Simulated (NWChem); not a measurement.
**r2SCAN/aug-cc-pVDZ run of CH2ClF (chlorofluoromethane)**

What is the vertical electron affinity of CH2ClF (chlorofluoromethane) at r2SCAN/aug-cc-pVDZ? The job is set up through an ASE script.

Program for the calculation: NWChem 7.3.0.

3 further runs of the same task are left out: 3 set aside as unsound or not needed.

**Experimental background.**

NIST CCCBDB quotes, for the gas: dipole moment 1.82 D.

The results are compared with them further down.

### Step 1. The structure to begin with

CH2ClF: 5 atoms, total charge 0, spin state singlet. As SMILES, `FCCl`. Geometry: relaxed at PBE0-D4/def2-TZVP.

Bond lengths: F1–C2 1.355 Å, C2–Cl3 1.766 Å, C2–H4 1.089 Å, C2–H5 1.089 Å. Angles: F1–C2–Cl3 110.5°, F1–C2–H4 109.3°, F1–C2–H5 109.3°, Cl3–C2–H4 107.8°, Cl3–C2–H5 107.8°, H4–C2–H5 112.3°.

### Step 2. Energy and gradient at r2SCAN/aug-cc-pVDZ

File ch2clf.xyz:

```xyz
5
CH2ClF r2SCAN
F     -0.970450     0.560520     0.766500
C      0.083560     0.089320     0.058070
Cl    -0.422970    -1.232890    -0.998060
H      0.832130    -0.302600     0.745580
H      0.477720     0.885670    -0.572080
```

File run.py:

```python
from ase.io import read
from ase.calculators.nwchem import NWChem

system = read('ch2clf.xyz')

calc = NWChem(
    label='ch2clf',
    theory='dft',
    memory='2200 mb',
    basis='aug-cc-pVDZ',
    basispar='spherical bse',
    dft={'xc': 'r2scan', 'mult': '1', 'grid': 'fine', 'convergence': 'energy 1e-08', 'iterations': '100', 'mulliken': None},
)
system.calc = calc

forces = system.get_forces()
print("Total energy (eV):", round(system.get_potential_energy(), 6))
print("forces (eV/A):")
for s, f in zip(system.symbols, forces):
    print(f"{s:2s} {f[0]:10.5f} {f[1]:10.5f} {f[2]:10.5f}")
print("dipole (e A):", system.get_dipole_moment().round(4))
```

Run with:

```sh
export ASE_NWCHEM_COMMAND="nwchem PREFIX.nwi > PREFIX.nwo"
python run.py
```

The log of the run:

```text
Total energy (eV): -16306.945193
forces (eV/A):
F    -0.60462    0.25233    0.39014
C     0.53515    0.03481   -0.11246
Cl   -0.17144   -0.39014   -0.30570
H     0.16810   -0.10829    0.19119
H     0.07281    0.21129   -0.16321
dipole (e A): [0.3439 0.1463 0.0394]
```

The calculator wrote ch2clf.nwi:

```
title "ch2clf"

permanent_dir ch2clf

scratch_dir ch2clf

start ch2clf

geometry units angstrom nocenter noautosym noautoz
  F  -9.7045000000000003e-01 5.6052000000000002e-01 7.6649999999999996e-01
  C  8.3559999999999995e-02 8.9319999999999997e-02 5.8069999999999997e-02
  Cl -4.2297000000000001e-01 -1.2328900000000000e+00 -9.9805999999999995e-01
  H  8.3213000000000004e-01 -3.0259999999999998e-01 7.4558000000000002e-01
  H  4.7771999999999998e-01 8.8566999999999996e-01 -5.7208000000000003e-01
end

memory 2200 mb

basis spherical bse noprint
   * library aug-cc-pVDZ
end

dft
  xc r2scan
  mult 1
  grid fine
  convergence energy 1e-08
  iterations 100
  mulliken
end

task dft gradient
```

ch2clf.nwo:

```text
Northwest Computational Chemistry Package (NWChem) 7.3.0
             --------------------------------------------------------

           Job information
           ---------------

    nwchem branch   = 7.3.0
    use scalapack   = T
    input           = ch2clf.nwi
    prefix          = ch2clf.
    data base       = ch2clf/ch2clf.db
    status          = startup
    nproc           =        1

           Memory information
           ------------------

    heap     =     72089596 doubles =      550.0 Mbytes
    stack    =     72089601 doubles =      550.0 Mbytes
    global   =    144179200 doubles =     1100.0 Mbytes (distinct from heap & stack)
    total    =    288358397 doubles =     2200.0 Mbytes
    verify   = yes
    hardfail = no

           Directory information
           ---------------------

  0 permanent = ch2clf
  0 scratch   = ch2clf

                                NWChem Input Module
                                -------------------

                                      ch2clf
                                      ------

 Scaling coordinates for geometry "geometry" by  1.889725989
 (inverse scale =  0.529177249)

                             Geometry "geometry" -> ""
                             -------------------------

 Output coordinates in angstroms (scale by  1.889725989 to convert to a.u.)

  No.       Tag          Charge          X              Y              Z
 ---- ---------------- ---------- -------------- -------------- --------------
    1 F                    9.0000    -0.97045000     0.56052000     0.76650000
    2 C                    6.0000     0.08356000     0.08932000     0.05807000
    3 Cl                  17.0000    -0.42297000    -1.23289000    -0.99806000
    4 H                    1.0000     0.83213000    -0.30260000     0.74558000
    5 H                    1.0000     0.47772000     0.88567000    -0.57208000

      Atomic Mass
      -----------

[... 67 lines left out ...]
  convergence criterion.
[... 17 lines left out ...]
          Convergence on energy requested:  1.00D-08
[... 1 line left out ...]
          Convergence on gradient requested:  5.00D-04
[... 22 lines left out ...]
          Convergence Information
[... 2 lines left out ...]
          total energy or number of iterations.
[... 27 lines left out ...]
 1-e energy   =   -1027.588577
[... 27 lines left out ...]
   convergence    iter        energy       DeltaE   RMS-Dens  Diis-err    time
[... 12 lines left out ...]
      One electron energy =    -1028.978337567141
[... 1 line left out ...]
    Exchange-Corr. energy =      -44.769942349999
[... 6 lines left out ...]
                       DFT Final Molecular Orbital Analysis
[... 699 lines left out ...]
          Convergence on density requested:  1.00D-05
[... 21 lines left out ...]
          Spatial weights used:  Erf1
[... 1 line left out ...]
          Convergence Information
          -----------------------
          Convergence aids based upon iterative change in
          total energy or number of iterations.
          Levelshifting, if invoked, occurs when the
          HOMO/LUMO gap drops below (HL_TOL):  1.00D-02
          DIIS, if invoked, will attempt to extrapolate
          using up to (NFOCK): 10 stored Fock matrices.

                    Damping( 0%)  Levelshifting(0.5)       DIIS
                  --------------- ------------------- ---------------
          dE  on:    start            ASAP                start
          dE off:    2 iters        100 iters           100 iters

      Screening Tolerance Information
      -------------------------------
          Density screening/tol_rho:  1.00D-11
          AO Gaussian exp screening on grid/accAOfunc:  18
          CD Gaussian exp screening on grid/accCDfunc:  20
          XC Gaussian exp screening on grid/accXCfunc:  20
          Schwarz screening/accCoul:  1.00D-09

                            NWChem DFT Gradient Module
                            --------------------------

                                      ch2clf

  charge          =   0.00
  wavefunction    = closed shell

                         DFT ENERGY GRADIENTS

    atom               coordinates                        gradient
                 x          y          z           x          y          z
   1 F      -1.833885   1.059229   1.448475    0.011758  -0.004907  -0.007587
   2 C       0.157906   0.168790   0.109736   -0.010407  -0.000677   0.002187
   3 Cl     -0.799297  -2.329824  -1.886060    0.003334   0.007587   0.005945
   4 H       1.572498  -0.571831   1.408942   -0.003269   0.002106  -0.003718
   5 H       0.902760   1.673674  -1.081074   -0.001416  -0.004109   0.003174

                 ----------------------------------------
                 |  Time  |  1-e(secs)   |  2-e(secs)   |
                 ----------------------------------------
                 |  CPU   |       0.00   |      11.16   |
                 ----------------------------------------
                 |  WALL  |       0.00   |      11.16   |
                 ----------------------------------------

 Task  times  cpu:       27.0s     wall:       27.0s
 Total times  cpu:       27.0s     wall:       27.0s
```

Run time: 28 s. Hardware: 1 thread of Intel Xeon 6975P-C (Granite Rapids), shared host; peak memory 0.12 GiB.

### Step 3. The doublet anion: the energy at U-r2SCAN/aug-cc-pVDZ

File run.py:

```python
from ase import Atoms
from ase.calculators.nwchem import NWChem

system = Atoms(['F', 'C', 'Cl', 'H', 'H'], positions=[
    [-0.970450, 0.560520, 0.766500],
    [0.083560, 0.089320, 0.058070],
    [-0.422970, -1.232890, -0.998060],
    [0.832130, -0.302600, 0.745580],
    [0.477720, 0.885670, -0.572080],
])

calc = NWChem(
    label='calc',
    theory='dft',
    memory='2200 mb',
    basis='aug-cc-pVDZ',
    basispar='spherical bse',
    charge=-1,
    dft={'xc': 'r2scan', 'mult': '2', 'grid': 'fine', 'convergence': 'energy 1e-08', 'iterations': '100', 'mulliken': None},
    task='energy',
)
system.calc = calc

print(f"energy = {system.get_potential_energy():.6f} eV")
```

Run with:

```sh
export ASE_NWCHEM_COMMAND="nwchem PREFIX.nwi > PREFIX.nwo"
python run.py
```

The log of the run:

```text
energy = -16306.342443 eV
```

The calculator wrote calc.nwi:

```
title "calc"

permanent_dir calc

scratch_dir calc

start calc

geometry units angstrom nocenter noautosym noautoz
  F  -9.7045000000000003e-01 5.6052000000000002e-01 7.6649999999999996e-01
  C  8.3559999999999995e-02 8.9319999999999997e-02 5.8069999999999997e-02
  Cl -4.2297000000000001e-01 -1.2328900000000000e+00 -9.9805999999999995e-01
  H  8.3213000000000004e-01 -3.0259999999999998e-01 7.4558000000000002e-01
  H  4.7771999999999998e-01 8.8566999999999996e-01 -5.7208000000000003e-01
end

charge -1

memory 2200 mb

basis spherical bse noprint
   * library aug-cc-pVDZ
end

dft
  xc r2scan
  mult 2
  grid fine
  convergence energy 1e-08
  iterations 100
  mulliken
end

task dft energy
```

calc.nwo:

```text
Northwest Computational Chemistry Package (NWChem) 7.3.0
             --------------------------------------------------------

           Job information
           ---------------

    nwchem branch   = 7.3.0
    use scalapack   = T
    input           = calc.nwi
    prefix          = calc.
    data base       = calc/calc.db
    status          = startup
    nproc           =        1

           Memory information
           ------------------

    heap     =     72089598 doubles =      550.0 Mbytes
    stack    =     72089595 doubles =      550.0 Mbytes
    global   =    144179200 doubles =     1100.0 Mbytes (distinct from heap & stack)
    total    =    288358393 doubles =     2200.0 Mbytes
    verify   = yes
    hardfail = no

           Directory information
           ---------------------

  0 permanent = calc
  0 scratch   = calc

                                NWChem Input Module
                                -------------------

                                       calc
                                       ----

 Scaling coordinates for geometry "geometry" by  1.889725989
 (inverse scale =  0.529177249)

                             Geometry "geometry" -> ""
                             -------------------------

 Output coordinates in angstroms (scale by  1.889725989 to convert to a.u.)

  No.       Tag          Charge          X              Y              Z
 ---- ---------------- ---------- -------------- -------------- --------------
    1 F                    9.0000    -0.97045000     0.56052000     0.76650000
    2 C                    6.0000     0.08356000     0.08932000     0.05807000
    3 Cl                  17.0000    -0.42297000    -1.23289000    -0.99806000
    4 H                    1.0000     0.83213000    -0.30260000     0.74558000
    5 H                    1.0000     0.47772000     0.88567000    -0.57208000

      Atomic Mass
      -----------

[... 7 lines left out ...]
            Nuclear Dipole moment (a.u.)
[... 61 lines left out ...]
  convergence criterion.
[... 16 lines left out ...]
          Convergence on density requested:  1.00D-05
[... 21 lines left out ...]
          Spatial weights used:  Erf1
[... 3 lines left out ...]
          Convergence aids based upon iterative change in
[... 84 lines left out ...]
         Total DFT energy =     -599.247036842906
[... 1 line left out ...]
           Coulomb energy =      377.624449245590
[... 1 line left out ...]
 Nuclear repulsion energy =      101.669896559675
[... 645 lines left out ...]
                     DFT Final Beta Molecular Orbital Analysis
[... 702 lines left out ...]
   alpha     31     32     33     34     35     36     37     38     39     40
    beta     31     32     34     33     35     36     38     37     39     40
 overlap   0.993  0.991  0.998  0.994  0.964  0.951  0.946  0.955  0.974  0.985

   alpha     41     42     43     44     45     46     47     48     49     50
    beta     41     42     43     44     45     46     47     48     49     50
 overlap   0.981  0.974  0.995  0.990  0.993  0.976  0.982  0.994  0.996  0.999

   alpha     51     52     53     54     55     56     57     58     59     60
    beta     51     52     53     54     55     56     57     58     59     60
 overlap   0.999  0.983  0.999  0.983  0.999  0.999  0.999  0.999  0.999  1.000

   alpha     61     62     63     64     65     66     67     68     69     70
    beta     61     62     63     64     65     66     67     68     69     70
 overlap   1.000  1.000  1.000  1.000  1.000  0.999  1.000  0.999  1.000  0.997

   alpha     71     72     73     74     75     76     77     78     79     80
    beta     71     72     73     74     75     76     77     78     79     80
 overlap   1.000  0.994  0.997  1.000  1.000  0.987  0.987  0.999  1.000  1.000

   alpha     81     82     83     84     85     86     87     88     89     90
    beta     81     82     83     84     85     86     87     88     89     90
 overlap   1.000  1.000  1.000  1.000  1.000  1.000  1.000  1.000  1.000  1.000

   alpha     91
    beta     91
 overlap   1.000

     --------------------------
     Expectation value of S2:
     --------------------------
      <S2> =      0.7501 (Exact =     0.7500)

 center of mass
 --------------
 x =  -0.85906737 y =  -0.85626925 z =  -0.54112681

 moments of inertia (a.u.)
 ------------------
         312.447510082744          20.856091161379          27.895380236758
          20.856091161379         187.344924014299        -148.895195980530
          27.895380236758        -148.895195980530         204.455409666062

     Multipole analysis of the density
     ---------------------------------

     L   x y z        total         alpha         beta         nuclear
     -   - - -        -----         -----         ----         -------
     0   0 0 0     -1.000000    -18.000000    -17.000000     34.000000

     1   1 0 0     -1.809779     11.099025     13.761523    -26.670326
[... 8 lines of this table left out ...]
     2   0 0 2    -36.964741    -68.764951    -50.781374     82.581584

 Task  times  cpu:       28.5s     wall:       28.5s
 Total times  cpu:       28.5s     wall:       28.5s
```

Wall time 29 s (1 thread of Intel Xeon 6975P-C (Granite Rapids), shared host); peak memory 0.12 GiB.

### Step 4. Results

At r2SCAN/aug-cc-pVDZ:

| quantity | value |
| --- | --- |
| singlet CH2ClF: total energy | -599.26919 Eh |
| singlet CH2ClF: dipole moment | 1.80 D |
| singlet CH2ClF: HOMO energy | -7.76 eV |
| singlet CH2ClF: LUMO energy | -0.32 eV |
| singlet CH2ClF: HOMO–LUMO gap | 7.43 eV |
| singlet CH2ClF: largest force on an atom | 0.763 eV/Å |
| doublet anion: total energy | -599.24704 Eh |
| doublet anion: HOMO energy (highest over α and β) | 1.89 eV |
| doublet anion: LUMO energy (lowest over α and β) | 2.36 eV |
| doublet anion: ⟨S²⟩ | 0.750 |
| vertical electron affinity (to the doublet anion) | -0.603 eV |

The anion lies 0.60 eV (58.2 kJ/mol) above the neutral: the electron isn't bound at this level, and such a value depends on the basis. The largest force (singlet CH2ClF) is 0.76 eV/Å: the shape isn't a stationary point for this species at this level. At r2SCAN/aug-cc-pVDZ: The measured dipole moment is 1.82 D (NIST CCCBDB); the computed value is 0.02 D (0.8 %) too low. Mulliken charges (doublet anion) run from -1.37 on H4 to +2.57 on C2; in a basis this large or diffuse they mean little. The HOMO (doublet anion) lies at positive energy, 1.89 eV, as semi-local functionals often give for anions; only total energies tell whether the electron is bound.
